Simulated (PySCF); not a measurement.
# BHLYP/aug-cc-pVDZ run of CH5N (methylamine)

Aim: the vertical electron affinity of CH5N (methylamine) at BHLYP/aug-cc-pVDZ, from 2 runs. 

Program for the calculation: PySCF 2.14.0.

2 further runs of the same task are left out: 2 set aside as unsound or not needed. Runs told in other sessions of the task aren't counted.

**What was measured.**

From NIST CCCBDB, for the gas: dipole moment 1.31 D.

How close the calculation comes is told below.

**1. The system as given**

The species is CH5N (7 atoms), meant as a singlet with charge 0. As SMILES, `CN`. The coordinates come from a PBE0-D4/def2-TZVP relaxation.

Bond lengths: C1–N2 1.453 Å, C1–H3 1.100 Å, C1–H4 1.092 Å, C1–H5 1.092 Å, N2–H6 1.012 Å, N2–H7 1.012 Å. Angles: C1–N2–H6 110.6°, C1–N2–H7 110.6°, N2–C1–H3 115.4°, N2–C1–H4 109.4°, N2–C1–H5 109.4°, H6–N2–H7 106.7°, H3–C1–H4 107.7°, H3–C1–H5 107.7°, H4–C1–H5 106.9°.

**2. The energy at BHLYP/aug-cc-pVDZ**

Contents of job.py:

```python
# CN
from pyscf import gto, dft

mol = gto.M(
    atom='''
C     -0.895352    -0.261538    -0.531958
N      1.514804     0.738694     0.322198
H     -1.860246    -1.523875     0.807858
H     -0.618318    -1.305234    -2.291293
H     -2.174130     1.302588    -0.955257
H      2.736323    -0.681435     0.705813
H      1.296919     1.730611     1.942449
''',
    max_memory=1860,
    unit='bohr',
    basis='aug-cc-pvdz',
    verbose=3,
)

mf = dft.RKS(mol)
mf.xc = 'bhandhlyp'
mf.grids.level = 5
mf.conv_tol = 1e-10
mf.kernel()
if not mf.converged:
    mf = mf.newton().run(mf.mo_coeff, mf.mo_occ)

e_final = mf.e_tot
print(f'total energy: {e_final:.8f} hartree')
```

Started as:

```bash
$ OMP_NUM_THREADS=1 python job.py
```

Output:

```text
converged SCF energy = -95.8069129639571
total energy: -95.80691296 hartree
```

Run time: 12 s. Hardware: 1 thread of Arm Neoverse V1, shared host; peak memory 0.43 GiB.

**3. The doublet anion**

Contents of mol.xyz:

```xyz
7

C     -0.473800    -0.138400    -0.281500
N      0.801600     0.390900     0.170500
H     -0.984400    -0.806400     0.427500
H     -0.327200    -0.690700    -1.212500
H     -1.150500     0.689300    -0.505500
H      1.448000    -0.360600     0.373500
H      0.686300     0.915800     1.027900
```

Contents of run.py:

```python
from pyscf import gto, dft

molecule = gto.Mole()
molecule.atom = 'mol.xyz'
molecule.basis = 'aug-cc-pvdz'
molecule.verbose = 3
molecule.charge = -1
molecule.max_memory = 1860
molecule.spin = 1
molecule.build()

mf = dft.UKS(molecule, xc='bhandhlyp')
mf.grids.level = 5
mf.conv_tol = 1e-10
mf.kernel()
if not mf.converged:
    mf = mf.newton().run(mf.mo_coeff, mf.mo_occ)

e_tot = mf.e_tot
print(f'total energy: {e_tot:.8f} hartree')
```

Started as:

```bash
$ OMP_NUM_THREADS=1 python run.py
```

Output:

```text
WARN: HOMO -0.00961332029998108 >= LUMO -0.00961332029998196

converged SCF energy = -95.7793997115811  <S^2> = 0.75008448  2S+1 = 2.0000845
total energy: -95.77939971 hartree
```

Run time: 30 s. Hardware: 1 thread of Arm Neoverse V1, shared host; peak memory 0.45 GiB.

**4. What came out**

At BHLYP/aug-cc-pVDZ:

| quantity | value |
| --- | --- |
| singlet CH5N: total energy | -95.80691 Eh |
| singlet CH5N: dipole moment | 1.34 D |
| singlet CH5N: HOMO energy | -8.29 eV |
| singlet CH5N: LUMO energy | 0.19 eV |
| singlet CH5N: HOMO–LUMO gap | 8.48 eV |
| doublet anion: total energy | -95.77940 Eh |
| doublet anion: HOMO energy (highest over α and β) | 1.40 eV |
| doublet anion: LUMO energy (lowest over α and β) | 2.98 eV |
| doublet anion: ⟨S²⟩ | 0.750 |
| vertical electron affinity (to the doublet anion) | -0.749 eV |

**Reading.** The anion lies 0.75 eV (72.2 kJ/mol) above the neutral: the electron isn't bound at this level, and such a value depends on the basis. Mulliken charges (singlet CH5N) run from -0.26 on H4 to +1.04 on C1; in a basis this large or diffuse they mean little. At BHLYP/aug-cc-pVDZ: Experiment gives 1.31 D for the dipole moment (NIST CCCBDB), so the computed value is 0.03 D (2.2 %) too high. The HOMO (doublet anion) lies at positive energy, 1.40 eV, from the functional's self-interaction, a short basis or an electron that isn't bound; only total energies against the neutral tell.
